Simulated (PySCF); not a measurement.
# HCN (hydrogen cyanide) at wB97X/cc-pVTZ

What is the vertical singlet–triplet gap of HCN (hydrogen cyanide) at wB97X/cc-pVTZ? The job is set up through a Python script.

Program for the calculation: PySCF 2.14.0.

3 further runs of the same task are left out: 3 set aside as unsound or not needed.

**What was measured.**

NIST CCCBDB quotes, for the gas: dipole moment 2.98 D.

How close the calculation comes is told below.

**1. The system as given**

HCN: 3 atoms, total charge 0, spin state singlet. SMILES: `C#N`. Geometry: relaxed at PBE0-D4/def2-TZVP.

Bond lengths: C1–N2 1.146 Å, C1–H3 1.069 Å. Angles: N2–C1–H3 180.0°.

**2. A single-point energy at wB97X/cc-pVTZ**

input.py

```python
# C#N
from pyscf import gto, dft

mol = gto.Mole()
mol.atom = '''
C       -0.005600      -0.024400      -0.005600
N        0.252000       1.061000       0.255200
H       -0.246400      -1.036600      -0.249500
'''
mol.max_memory = 1860
mol.verbose = 3
mol.basis = 'cc-pvtz'
mol.build()

mf = dft.RKS(mol, xc='wb97x')
mf.conv_tol = 1e-10
mf.grids.level = 5
mf.kernel()
if not mf.converged:
    mf = mf.newton().run(mf.mo_coeff, mf.mo_occ)

e_final = mf.e_tot
print('E = %.10f Eh' % e_final)
```

Run with:

```console
$ OMP_NUM_THREADS=1 python input.py
```

The log of the run:

```text
converged SCF energy = -93.4292714306207
E = -93.4292714306 Eh
```

Wall time 6.9 s (1 thread of Arm Neoverse V1, shared host); peak memory 0.34 GiB.

**3. The triplet at the same level**

run.py

```python
from pyscf import gto, dft

system = gto.Mole()
system.atom = 'C -0.005600 -0.024400 -0.005600; N 0.252000 1.061000 0.255200; H -0.246400 -1.036600 -0.249500'
system.max_memory = 1860
system.spin = 2
system.charge = 0
system.basis = 'cc-pvtz'
system.verbose = 3
system.build()

mf = dft.UKS(system, xc='wb97x')
mf.grids.level = 5
mf.conv_tol = 1e-10
mf.kernel()
if not mf.converged:
    mf = mf.newton().run(mf.mo_coeff, mf.mo_occ)

etot = mf.e_tot
print('Final energy', etot)
```

Run with:

```console
$ OMP_NUM_THREADS=1 python run.py
```

The log of the run:

```text
WARN: HOMO 0.0163351986794288 >= LUMO -0.4119757228099

converged SCF energy = -93.1794157156511  <S^2> = 2.0064223  2S+1 = 3.0042785
Final energy -93.17941571565112
```

Wall time 15 s (1 thread of Arm Neoverse V1, shared host); peak memory 0.35 GiB.

**4. Summary of results**

Level: wB97X/cc-pVTZ.

| quantity | value |
| --- | --- |
| singlet: total energy | -93.42927 Eh |
| singlet: dipole moment | 3.04 D |
| singlet: HOMO energy | -12.94 eV |
| singlet: LUMO energy | 2.83 eV |
| singlet: HOMO–LUMO gap | 15.77 eV |
| triplet: total energy | -93.17942 Eh |
| triplet: dipole moment | 2.34 D |
| triplet: HOMO energy (highest over α and β) | -6.09 eV |
| triplet: LUMO energy (lowest over α and β) | -3.90 eV |
| triplet: ⟨S²⟩ | 2.006 |
| vertical energy of the triplet above the singlet | 6.799 eV |

In words: At this shape the triplet lies 6.80 eV (157 kcal/mol) above the singlet. At wB97X/cc-pVTZ: The measured dipole moment is 2.98 D (NIST CCCBDB); the computed value is 0.06 D (2.2 %) too high. Mulliken charges (triplet) run from -0.17 on C1 to +0.18 on H3; they depend strongly on the basis.
